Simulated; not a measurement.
**H2Cl+ (singlet): trial inputs and their diagnosis at distance Cl1–H2 = 1.448 Å**

3 inputs are run for H2Cl+ (singlet) as typed; the log has to tell whether the result can be used and what must change.

The runs use an electronic-structure code, Gaussian basis; the settings change from run to run.

14 further runs of the same task are left out: 9 that didn't finish, 5 set aside as unsound or not needed. Runs told in other sessions of the task aren't counted.

## Step 1: The geometry

The geometry derives from a PBE0/def2-TZVP stationary point (not a proven minimum). One bond is set to the value named and the two fragments are kept rigid.

3 atoms, charge 1, spin multiplicity 1.

Atoms are counted from 1 here; the program's logs count them from 0.

Bond lengths: Cl1–H2 1.448 Å, Cl1–H3 1.310 Å. Angles: H2–Cl1–H3 94.6°.

## Step 2: Try 1

The input, in.yaml:

```yaml
crystal:
  periodic: [false, false, false]
  atoms:
    - {symbol: Cl, position_ang: [0.000000, -0.050337, 0.002722]}
    - {symbol: H, position_ang: [0.000000, 0.931989, -1.061111]}
    - {symbol: H, position_ang: [0.000000, 0.838564, 0.965378]}
basis:
  gaussian: {orbitals: 6-31G}
total_charge: 1
hamiltonian: {xc: pbe}
correlation: {active_space: {window: {electrons: 2, orbitals: 2}}}
accuracy: high
```

Command:

```bash
dft run in.yaml --threads 1 --pin off --events-out ev --progress --plain --max-ram 2393MiB
```

Standard output:

```text
Error: invalid value for `correlation.active_space`: it starts from restricted Hartree–Fock orbitals; set hamiltonian.xc: hf without magnetization.spin_polarized
```

Wall time 0.03 s (1 thread of INTEL XEON PLATINUM 8581C at 2.10GHz, shared host).

Diagnosis: The run was refused. An active space is asked on a functional's orbitals. Fix: start from Hartree-Fock.

## Step 3: Try 2

The input, in.yaml:

```yaml
crystal:
  periodic: [false, false, false]
  atoms:
    - {symbol: Cl, position_ang: [0.000000, -0.050337, 0.002722]}
    - {symbol: H, position_ang: [0.000000, 0.931989, -1.061111]}
    - {symbol: H, position_ang: [0.000000, 0.838564, 0.965378]}
basis:
  gaussian: {orbitals: 6-31G, fitting: {mean_field: def2-universal-jkfit}}
total_charge: 1
magnetization: {spin_polarized: false}
correlation: {method: ccsd(t), electrons: outside_noble_gas}
```

The command is unchanged.

Standard output:

```text
Error: YAML parse error: error: line 11 column 23: unknown variant `ccsd(t)`, expected one of mp2, rpa, ccsd, ccsd_t, bccd, bccd_t, ccsdt, ccsdt_q, ccsdt_q_b, ccsdtq, fci, sc_nevpt2, fic_nevpt4_sd, fic_mrcisd_q, fic_mrcisd_q_relaxed
  --> <input>:11:23
   |
 9 | total_charge: 1
10 | magnetization: {spin_polarized: false}
11 | correlation: {method: ccsd(t), electrons: outside_noble_gas}
   |                       ^ unknown variant `ccsd(t)`, expected one of mp2, rpa, ccsd, ccsd_t, bccd, bccd_t, ccsdt, ccsdt_q, ccsdt_q_b, ccsdtq, fci, sc_nevpt2, fic_nevpt4_sd, fic_mrcisd_q, fic_mrcisd_q_relaxed
```

It took 0.03 s on 1 thread of INTEL XEON PLATINUM 8581C at 2.10GHz, shared host.

**Diagnosis.** The run was refused. The method's name isn't one that the program knows. Fix: name one from the list in the message.

## Step 4: Try 3

The input, in.yaml:

```yaml
crystal:
  periodic: [false, false, false]
  atoms:
    - {symbol: Cl, position_ang: [0.000000, -0.095122, 0.005144]}
    - {symbol: H, position_ang: [0.000000, 1.761180, -2.005181]}
    - {symbol: H, position_ang: [0.000000, 1.584634, 1.824275]}
basis:
  gaussian: {orbitals: 6-31G}
total_charge: 1
correlation: {active_space: {window: {electrons: 8, orbitals: 12}, states: [{multiplicity: 1, weights: [1, 1, 1, 1]}], fixed_orbitals: true}}
scf: {lower_state_search: full}
```

The command is unchanged.

Standard output:

```text
Functional definition: HF
  name "HF"
  cite "Fock, Z. Phys. 61, 126 (1930) doi:10.1007/BF01340294"
  parent pbe
  exchange = exact_x
  correlation = 0
318 factors; integrals over basis functions are off by at most 8.1e-8 eV
mean field evaluation 1: about -12509.1538 eV, gradient 3.4e1 eV
mean field evaluation 2: about -12509.1582 eV, gradient 3.3e1 eV
mean field evaluation 4: about -12515.3643 eV, gradient 3.2e0 eV
mean field evaluation 8: about -12515.4573 eV, gradient 4.7e-2 eV
mean field -12515.45730778 eV, -459.9345727791 hartree, gradient 3.3e-6 eV, S^2 0.000000; 0 other end points of the search recorded, 0 dependent functions left out
reference -12515.45730778 eV, -459.9345727791 hartree; 9, 9 occupied and 8, 8 virtual orbitals, 318 factors
state -12519.40665214 eV, -460.0797085074 hartree
state -12518.71425327 eV, -460.0542633184 hartree
state -12518.17540489 eV, -460.0344610058 hartree
state -12517.02246427 eV, -459.9920912194 hartree
Total energy: -12518.32969364 eV, -460.0401310128 hartree
```

Wall time 2 s (1 thread of INTEL XEON PLATINUM 8581C at 2.10GHz, shared host).

Diagnosis: The run converged, which proves nothing about the input. The coordinates are scaled by the bohr-ångström factor. The shortest distance is 2.48 Å, against 1.31 Å in the geometry of step 1. Its energy belongs to another geometry. Fix: restore the coordinates in ångström.

## Step 5: How the runs ended

```
try              level      ended                                                   cause    time
  1  CASSCF(2,2)/6-31G    refused     an active space is asked on a functional's orbitals  0.03 s
  2    'ccsd(t)'/6-31G    refused      the method's name isn't one that the program knows  0.03 s
  3   FCI states/6-31G  converged  the coordinates are scaled by the bohr-ångström factor     2 s
```

2 refused, 1 converged. The input that converges on a wrong geometry or spin is the dangerous one: no error points at it, so geometry and ⟨S²⟩ have to be checked.

Hardware for the timed run behind this: one thread of Intel Xeon Platinum 8581C. The machine was shared with other jobs. The program was a development build.
